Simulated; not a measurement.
According to DFT-PBEsol with PAW potentials, LiBr in the rock salt structure (Fm-3m) relaxes to a = 5.411 Å. Li has 6 nearest neighbours from 2.71 Å (octahedral); Br has 6 nearest neighbours from 2.71 Å (octahedral). Against the elements it lies at -1557 meV/atom, with no fitted shifts.

It is gapped at this level: 4.98 eV (smallest direct gap 4.99 eV). The valence maximum lies on the K–Γ line, 78 % of the way from K and the conduction minimum at Γ. HSE06 on the same cell gives 6.39 eV. Gap from PBEsol with spin–orbit coupling: 4.81 eV. Electrons at the band edge weigh 0.34 mₑ (isotropic). The hole mass is 0.44, 1.6, 9.2 mₑ (principal values).

An equation-of-state fit gives a bulk modulus of 28.8 GPa. The relaxed-ion elastic constants in GPa are C11 = 52.5, C12 = 17.0, C44 = 19.8. The elastic constants imply a Debye temperature near 278 K. Perturbation theory gives ε∞ = 3.56. Born charges are Li +1.22, Br -1.22 e. Bader charges are Li +0.89, Br -0.89 e.

Measured, for comparison: gap (eV) 7.60 [temperature not stated; as given in arXiv:2211.14644] against 4.98 (4.81 with spin–orbit coupling); HSE06 6.39; a (Å) 5.459 [0 K or low temperature; as given in Klaus Doll, Hermann Stoll, Physical review. B, Condensed matter (1998), arXiv:cond-mat/9801031] against 5.411; B₀ (GPa) 26.3 [0 K or low temperature; 4 K; as given in Klaus Doll, Hermann Stoll, Physical review. B, Condensed matter (1998), arXiv:cond-mat/9801031] against 28.8. The calculation is for a static lattice.

Symmetry was held in the PBEsol relaxation. The references are the lowest solids computed at this level, not always the standard phases. Scalar-relativistic: spin–orbit coupling is off unless named, which matters more the heavier the elements.

Potentials: the later of the program's two PAW sets.
